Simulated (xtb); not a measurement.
Job for xtb: GFN2-xTB on CH6Si (SMILES C[SiH3]).

```
$ xtb mol.xyz --gfn 2 --sp --chrg 0 --uhf 0
8

C     -1.20135209     0.51991666     2.65561657
Si     0.29640330    -0.53795427     3.01895708
H     -0.90476012     1.52910425     2.36631493
H     -1.84173093     0.59050117     3.53665262
H     -1.78827683     0.09704870     1.83900751
H      1.17026270    -0.63095598     1.80877748
H     -0.07818112    -1.92562533     3.37320441
H      1.13238887     0.03693578     4.09693555
```

The log:

```
[...]
           -------------------------------------------------
          |                Calculation Setup                |
           -------------------------------------------------



           -------------------------------------------------
          |                 G F N 2 - x T B                 |
           -------------------------------------------------

        Reference                      10.1021/acs.jctc.8b01176
      * Hamiltonian:
        H0-scaling (s, p, d)           1.850000    2.230000    2.230000
        zeta-weighting                 0.500000
      * Dispersion:
        s8                             2.700000
        a1                             0.520000
        a2                             5.000000
        s9                             5.000000
      * Repulsion:
        kExp                           1.500000    1.000000
        rExp                           1.000000
      * Coulomb:
        alpha                          2.000000
        third order                    shell-resolved
        anisotropic                    true
        a3                             3.000000
        a5                             4.000000
        cn-shift                       1.200000
        cn-exp                         4.000000
        max-rad                        5.000000


          ...................................................
          :                      SETUP                      :
          :.................................................:
          :  # basis functions                  20          :
          :  # atomic orbitals                  19          :
          :  # shells                           11          :
          :  # electrons                        14          :
          :  max. iterations                   250          :
          :  Hamiltonian                  GFN2-xTB          :
          :  restarted?                      false          :
          :  GBSA solvation                  false          :
          :  PC potential                    false          :
          :  electronic temp.          300.0000000     K    :
          :  accuracy                    1.0000000          :
          :  -> integral cutoff          0.2500000E+02      :
          :  -> integral neglect         0.1000000E-07      :
          :  -> SCF convergence          0.1000000E-05 Eh   :
          :  -> wf. convergence          0.1000000E-03 e    :
          :  Broyden damping             0.4000000          :
          :  net charge                          0          :
          :  unpaired electrons                  0          :
          ...................................................

 iter      E             dE          RMSdq      gap      omega  full diag
   1     -6.9296996 -0.692970E+01  0.491E+00    7.22       0.0  T
   2     -7.0052858 -0.755862E-01  0.163E+00    6.30       1.0  T
   3     -7.0062072 -0.921365E-03  0.146E+00    6.61       1.0  T
   4     -7.0067294 -0.522255E-03  0.936E-01    6.55       1.0  T
   5     -7.0067252  0.419511E-05  0.516E-01    6.55       1.0  T
   6     -7.0068347 -0.109459E-03  0.689E-02    6.47       1.0  T
   7     -7.0068346  0.100508E-06  0.248E-02    6.46       1.4  T
   8     -7.0068354 -0.814617E-06  0.754E-03    6.46       4.7  T
   9     -7.0068355 -0.957803E-07  0.355E-03    6.46      10.0  T
  10     -7.0068356 -0.373949E-07  0.125E-04    6.46     281.8  T
  11     -7.0068356 -0.856382E-11  0.682E-05    6.46     518.2  T

   *** convergence criteria satisfied after 11 iterations ***

         #    Occupation            Energy/Eh            Energy/eV
      -------------------------------------------------------------
         1        2.0000           -0.7120025             -19.3746
         2        2.0000           -0.5627615             -15.3135
         3        2.0000           -0.4700842             -12.7916
         4        2.0000           -0.4695466             -12.7770
         5        2.0000           -0.4204714             -11.4416
         6        2.0000           -0.4170607             -11.3488
         7        2.0000           -0.4084792             -11.1153 (HOMO)
         8                         -0.1710115              -4.6535 (LUMO)
         9                         -0.1645794              -4.4784
        10                         -0.1640459              -4.4639
        11                         -0.0730544              -1.9879
        12                         -0.0692879              -1.8854
       ...                                ...                  ...
        19                          0.6707460              18.2519
      -------------------------------------------------------------
                  HL-Gap            0.2374677 Eh            6.4618 eV
             Fermi-level           -0.2897453 Eh           -7.8844 eV

 SCC (total)                   0 d,  0 h,  0 min,  0.005 sec
 SCC setup                      ...        0 min,  0.000 sec (  1.742%)
 Dispersion                     ...        0 min,  0.000 sec (  1.102%)
 classical contributions        ...        0 min,  0.000 sec (  0.409%)
 integral evaluation            ...        0 min,  0.001 sec ( 13.347%)
 iterations                     ...        0 min,  0.003 sec ( 49.905%)
 molecular gradient             ...        0 min,  0.002 sec ( 29.397%)
 printout                       ...        0 min,  0.000 sec (  3.713%)

         :::::::::::::::::::::::::::::::::::::::::::::::::::::
         ::                     SUMMARY                     ::
         :::::::::::::::::::::::::::::::::::::::::::::::::::::
         :: total energy              -6.918534679711 Eh    ::
         :: gradient norm              0.028069806069 Eh/a0 ::
         :: HOMO-LUMO gap              6.461825709610 eV    ::
         ::.................................................::
         :: SCC energy                -7.006834901589 Eh    ::
         :: -> isotropic ES            0.012489084620 Eh    ::
         :: -> anisotropic ES          0.004457724373 Eh    ::
         :: -> anisotropic XC          0.005403922366 Eh    ::
         :: -> dispersion             -0.003098781090 Eh    ::
         :: repulsion energy           0.088300221878 Eh    ::
         :: add. restraining           0.000000000000 Eh    ::
         :: total charge              -0.000000000000 e     ::
         :::::::::::::::::::::::::::::::::::::::::::::::::::::

           -------------------------------------------------
          |                Property Printout                |
           -------------------------------------------------

    * Orbital Energies and Occupations

         #    Occupation            Energy/Eh            Energy/eV
      -------------------------------------------------------------
         1        2.0000           -0.7120025             -19.3746
         2        2.0000           -0.5627615             -15.3135
         3        2.0000           -0.4700842             -12.7916
         4        2.0000           -0.4695466             -12.7770
         5        2.0000           -0.4204714             -11.4416
         6        2.0000           -0.4170607             -11.3488
         7        2.0000           -0.4084792             -11.1153 (HOMO)
         8                         -0.1710115              -4.6535 (LUMO)
         9                         -0.1645794              -4.4784
        10                         -0.1640459              -4.4639
        11                         -0.0730544              -1.9879
        12                         -0.0692879              -1.8854
        13                          0.1692572               4.6057
        14                          0.2210560               6.0152
        15                          0.2212195               6.0197
Note: The following floating-point exceptions are signalling: IEEE_DENORMAL
normal termination of xtb
        16                          0.3377603               9.1909
        17                          0.5385145              14.6537
        18                          0.6642305              18.0746
        19                          0.6707460              18.2519
      -------------------------------------------------------------
                  HL-Gap            0.2374677 Eh            6.4618 eV
             Fermi-level           -0.2897453 Eh           -7.8844 eV

     #   Z          covCN         q      C6AA      α(0)
     1   6 C        3.652    -0.192    24.626     7.127
     2  14 Si       3.613     0.445    99.278    19.127
     3   1 H        0.924     0.025     2.659     2.550
     4   1 H        0.924     0.024     2.680     2.560
     5   1 H        0.924     0.025     2.659     2.550
     6   1 H        0.908    -0.114     6.099     3.863
     7   1 H        0.913    -0.106     5.797     3.766
     8   1 H        0.913    -0.106     5.796     3.766

 Mol. C6AA /au·bohr⁶  :        724.773399
 Mol. C8AA /au·bohr⁸  :      23142.680331
 Mol. α(0) /au        :         45.308676


Wiberg/Mayer (AO) data.
largest (>0.10) Wiberg bond orders for each atom

 ---------------------------------------------------------------------------
     #   Z sym  total        # sym  WBO       # sym  WBO       # sym  WBO
 ---------------------------------------------------------------------------
     1   6 C    3.979 --     4 H    0.990     3 H    0.989     5 H    0.989
                             2 Si   0.926
     2  14 Si   3.643 --     1 C    0.926     6 H    0.898     7 H    0.898
                             8 H    0.898
     3   1 H    0.999 --     1 C    0.989
     4   1 H    0.999 --     1 C    0.990
     5   1 H    0.999 --     1 C    0.989
     6   1 H    0.987 --     2 Si   0.898
     7   1 H    0.989 --     2 Si   0.898
     8   1 H    0.989 --     2 Si   0.898
 ---------------------------------------------------------------------------

Topologies differ in total number of bonds
Writing topology from bond orders to xtbtopo.mol

molecular dipole:
                 x           y           z       tot (Debye)
 q only:        0.010      -0.022       0.041
   full:       -0.267       0.161       0.010       0.793
molecular quadrupole (traceless):
                xx          xy          yy          xz          yz          zz
 q only:       -0.464       0.258      -0.172       0.069      -0.203       0.636
  q+dip:       -0.403       0.844      -0.169      -2.286       1.417       0.573
   full:       -0.115       0.395      -0.212      -2.158       1.295       0.327


           -------------------------------------------------
          | TOTAL ENERGY               -6.918534679711 Eh   |
          | GRADIENT NORM               0.028069806069 Eh/α |
          | HOMO-LUMO GAP               6.461825709610 eV   |
           -------------------------------------------------

------------------------------------------------------------------------
------------------------------------------------------------------------
 total:
 SCF:
```

The run finished.

Cost: very roughly 0.05 core-seconds.
